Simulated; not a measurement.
ZnSe (zinc blende, F-43m), the unnamed program at the LDA level (PAW), all energies at zero smearing, with the estimated change up to a 700 eV cutoff added, with one set of potentials and settings (totals compare only within such a set). Cell of 2 atoms (1 Se, 1 Zn): -8630.854 eV.

```json
[
 {"element": "Se", "reference phase": "P3_121, 3 atoms in the cell", "E (eV/atom)": "-5383.2604"},
 {"element": "Zn", "reference phase": "P6_3/mmc, 2 atoms in the cell", "E (eV/atom)": "-3246.2618"}
]
```

Formation energy per atom, worked out: (-8630.854 − 1×(-5383.2604) − 1×(-3246.2618))/2 = -0.666 eV/atom (-64 kJ per mol of atoms), at 0 K, without zero-point energy or fitted corrections.

Measured, for comparison: ΔH_f (eV/atom) -0.85 [room temperature; 298 K; as given in Yubo Zhang, Daniil A. Kitchaev, Julia Yang et al., npj Computational Materials (2018), doi:10.1038/s41524-018-0065-z] against -0.67. The calculation is for a static lattice.

The cell was relaxed with LDA under the symmetry of its start; phonons on a q-mesh show no instability. The references are the lowest solids computed at this level, not always the standard phases.

Potentials: the later of the program's two PAW sets.
